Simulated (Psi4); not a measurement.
# C4H5N (SMILES C/C=C\C#N): BHLYP/6-31G(d) (spherical functions)

What is the energy change on altering one bond length of C4H5N at BHLYP/6-31G* (spherical functions)? 

Program for the calculation: Psi4 1.11.

1 further run of the same task is left out (set aside as unsound or not needed). Runs told in other sessions of the task aren't counted.

**The experiment to reproduce.**

NIST CCCBDB quotes, for the gas: dipole moment 4.08 D.

The runs below are set against these values where they give the same quantity.

**1. Starting point**

C4H5N: 10 atoms, total charge 0, spin state singlet. As SMILES, `C/C=C\C#N`. Geometry: relaxed at PBE0-D4/def2-TZVP.

Bond lengths: C1–C2 1.482 Å, C2–C3 1.335 Å, C3–C4 1.422 Å, C4–N5 1.153 Å, C1–H6 1.090 Å, C1–H7 1.094 Å, C1–H8 1.094 Å, C2–H9 1.087 Å, C3–H10 1.084 Å. Some angles: C1–C2–C3 125.9°, C2–C3–C4 122.8°, C3–C4–N5 179.4°, C1–C2–H9 117.0°, C3–C2–H9 117.1°, C2–C1–H6 112.1°, C2–C1–H7 110.3°, C2–C1–H8 110.3°, C2–C3–H10 121.1°, C4–C3–H10 116.1°.

**2. The energy at BHLYP/6-31G(d) (spherical functions)**

The input, input.in:

```
memory 2.2 GB

molecule molecule1 {
  C
  C 1 1.482328
  C 2 1.334918 1 125.92165
  C 3 1.421792 2 122.78213 1 0.00115
  N 4 1.152641 2 153.01274 3 179.9997
  H 1 1.09025 2 112.09218 3 -0.03237
  H 1 1.094379 6 108.75179 2 -122.20939
  H 1 1.094379 6 108.75359 7 -115.57662
  H 2 1.086628 3 117.07926 4 179.9989
  H 3 1.083915 2 121.09438 9 -0.00034
  symmetry c1
}

set basis 6-31G*
set puream true
set e_convergence 1e-09
set d_convergence 1e-08
set scf_type pk
set dft_radial_points 99
set dft_spherical_points 590

e, wfn = energy('bhhlyp', return_wfn=True)
oeprop(wfn, 'DIPOLE', 'LOWDIN_CHARGES', 'MULLIKEN_CHARGES', title='BHHLYP')
print_variables()
```

The run is started by

```sh
$ psi4 input.in input.out -n 1
```

input.out, cut to the lines that bear on the results:

```text
[...]
  Running in c1 symmetry.
[...]
  Nuclear repulsion =  142.540547275758456
[...]
  Multiplicity = 1
[...]
  Nalpha       = 18
  Nbeta        = 18
[...]
    Number of basis functions: 80
[...]
   @RKS iter   1:  -209.83411758355055   -7.40911e-01   7.30631e-03 ADIIS/DIIS
[...]
   @RKS iter  13:  -210.01643714770444   -1.73372e-12   4.83415e-09 DIIS
[...]
    Orbital Energies [Eh]
    ---------------------
    Doubly Occupied:
       1A    -14.813273     2A    -10.636351     3A    -10.633008
       4A    -10.632025     5A    -10.600656     6A     -1.031855
       7A     -0.945518     8A     -0.835009     9A     -0.714707
      10A     -0.592310    11A     -0.563648    12A     -0.504204
      13A     -0.471203    14A     -0.458908    15A     -0.433090
      16A     -0.427968    17A     -0.387385    18A     -0.319339
[...]
  @RKS Final Energy:  -210.01643714770444
   => Energetics <=
    Nuclear Repulsion Energy =            142.5405472757584562
    One-Electron Energy =                -563.7654263672832258
    Two-Electron Energy =                 226.9703247992820252
    DFT Exchange-Correlation Energy =     -15.7618828554616996
    Empirical Dispersion Energy =           0.0000000000000000
    VV10 Nonlocal Energy =                  0.0000000000000000
    Total Energy =                       -210.0164371477044369
[...]
 Multipole Moments:
 ------------------------------------------------------------------------------------
     Multipole            Electronic (a.u.)      Nuclear  (a.u.)        Total (a.u.)
 ------------------------------------------------------------------------------------
 L = 1.  Multiply by 2.5417464519 to convert [e a0] to [Debye]
 Dipole X            :          0.0001250           -0.0001943           -0.0000693
 Dipole Y            :         -4.6996624            6.3737726            1.6741103
 Dipole Z            :          2.5262865           -2.3263557            0.1999308
 Magnitude           :                                                    1.6860064
[...]
  Mulliken Charges: (a.u.)
   Center  Symbol    Alpha    Beta     Spin     Total
       1     C     3.26755  3.26755  0.00000 -0.53511
       2     C     3.03663  3.03663  0.00000 -0.07325
       3     C     3.09186  3.09186  0.00000 -0.18372
       4     C     2.90789  2.90789  0.00000  0.18423
       5     N     3.67709  3.67709  0.00000 -0.35418
       6     H     0.39890  0.39890  0.00000  0.20220
       7     H     0.40690  0.40690  0.00000  0.18620
       8     H     0.40691  0.40691  0.00000  0.18618
       9     H     0.41033  0.41033  0.00000  0.17934
      10     H     0.39594  0.39594  0.00000  0.20811
[...]
```

Wall time 11 s (1 thread of Intel Xeon 6975P-C (Granite Rapids), shared host); peak memory 1.4 GiB.

**3. The distorted shape: energy and gradient at BHLYP/6-31G(d) (spherical functions)**

The input, c4h5n.json:

```json
{
 "schema_name": "qcschema_input",
 "schema_version": 1,
 "molecule": {
  "schema_name": "qcschema_molecule",
  "schema_version": 2,
  "symbols": ["C", "C", "C", "C", "N", "H", "H", "H", "H", "H"],
  "geometry": [-0.93944711, -2.44955938, 1.48590488, 1.65682872, -1.44303455, 1.7907744, 2.60320356, 0.58647461, 0.62925423, 0.46472145, 2.81353764, -1.96106329, -0.67189212, 4.0316551, -3.36418493, -2.05542487, -1.32778016, 0.16646031, -0.87648143, -4.40302597, 0.80993095, -1.91144664, -2.49115225, 3.31085119, 2.90179919, -2.44950269, 3.07671413, 4.53083759, 1.19345464, 0.96294207],
  "molecular_charge": 0,
  "molecular_multiplicity": 1,
  "fix_symmetry": "c1"
 },
 "driver": "gradient",
 "model": {
  "method": "bhhlyp",
  "basis": "6-31G*"
 },
 "keywords": {
  "puream": true,
  "e_convergence": 1e-09,
  "d_convergence": 1e-08,
  "scf_type": "pk",
  "dft_radial_points": 99,
  "dft_spherical_points": 590
 }
}
```

The run is started by

```sh
$ psi4 --qcschema c4h5n.json -n 1 --memory 2200MB
```

stdout, cut to the lines that bear on the results:

```text
[...]
  Running in c1 symmetry.
[...]
  Nuclear repulsion =  130.496292246867768
[...]
  Multiplicity = 1
[...]
  Nalpha       = 18
  Nbeta        = 18
[...]
    Number of basis functions: 80
[...]
   @RKS iter   1:  -209.68109213569005   -1.12837e+00   8.14887e-03 DIIS/ADIIS
[...]
   @RKS iter  13:  -209.89634995071700   -2.89901e-12   6.89814e-09 DIIS
[...]
  @RKS Final Energy:  -209.89634995071700
   => Energetics <=
    Nuclear Repulsion Energy =            130.4962922468677675
    One-Electron Energy =                -539.6880555199213632
    Two-Electron Energy =                 214.9555671517174176
    DFT Exchange-Correlation Energy =     -15.6601538293808105
    Empirical Dispersion Energy =           0.0000000000000000
    VV10 Nonlocal Energy =                  0.0000000000000000
    Total Energy =                       -209.8963499507169956
[...]
 Multipole Moments:
 ------------------------------------------------------------------------------------
     Multipole            Electronic (a.u.)      Nuclear  (a.u.)        Total (a.u.)
 ------------------------------------------------------------------------------------
 L = 1.  Multiply by 2.5417464519 to convert [e a0] to [Debye]
 Dipole X            :          0.9896179           -0.1426118            0.8470061
 Dipole Y            :          4.6776146           -6.2238207           -1.5462061
 Dipole Z            :         -3.1704221            4.7046619            1.5342398
 Magnitude           :                                                    2.3371059
[...]
  -Total Gradient:
     Atom            X                  Y                   Z
    ------   -----------------  -----------------  -----------------
       1        0.009254265175     0.007347388526    -0.001790935464
       2        0.009981065958    -0.030605263624     0.027557732378
       3        0.029547793870    -0.007951827793     0.018322494641
       4       -0.048807228015     0.051841125530    -0.059895257061
       5       -0.003199205328     0.003793248902    -0.004228447777
       6       -0.003715018029     0.001341280202    -0.002561157666
       7        0.000197088605    -0.003663244492    -0.000748167410
       8       -0.001516128252    -0.000504794824     0.003390464430
       9       -0.002307413300    -0.005746295856     0.003443950541
      10        0.010563051177    -0.015855096058     0.016511269682
[...]
```

It took 14 s on 1 thread of Intel Xeon 6975P-C (Granite Rapids), shared host; peak memory 1.3 GiB.

**4. Results**

At BHLYP/6-31G* (spherical functions):

```
                                                         quantity          value
                                        first shape: total energy  -210.01644 Eh
                                       first shape: dipole moment         4.29 D
                                         first shape: HOMO energy       -8.69 eV
                                         first shape: LUMO energy        0.16 eV
                                       first shape: HOMO–LUMO gap        8.85 eV
                                    distorted shape: total energy  -209.89635 Eh
                                   distorted shape: dipole moment         5.94 D
                                     distorted shape: HOMO energy       -9.52 eV
                                     distorted shape: LUMO energy       -0.88 eV
                                   distorted shape: HOMO–LUMO gap        8.64 eV
                        distorted shape: largest force on an atom     4.784 eV/Å
energy change with the C3–C4 bond stretched from 1.422 to 2.133 Å       3.268 eV
```

With the C3–C4 bond stretched from 1.422 to 2.133 Å the energy rises by 3.27 eV (75 kcal/mol). The first shape isn't relaxed at this level, so the change isn't measured from a minimum. Mulliken charges (first shape) run from -0.54 on C1 to +0.21 on H10; they depend strongly on the basis. Experiment gives 4.08 D for the dipole moment (NIST CCCBDB), so the computed value is 0.21 D (5 %) too high.
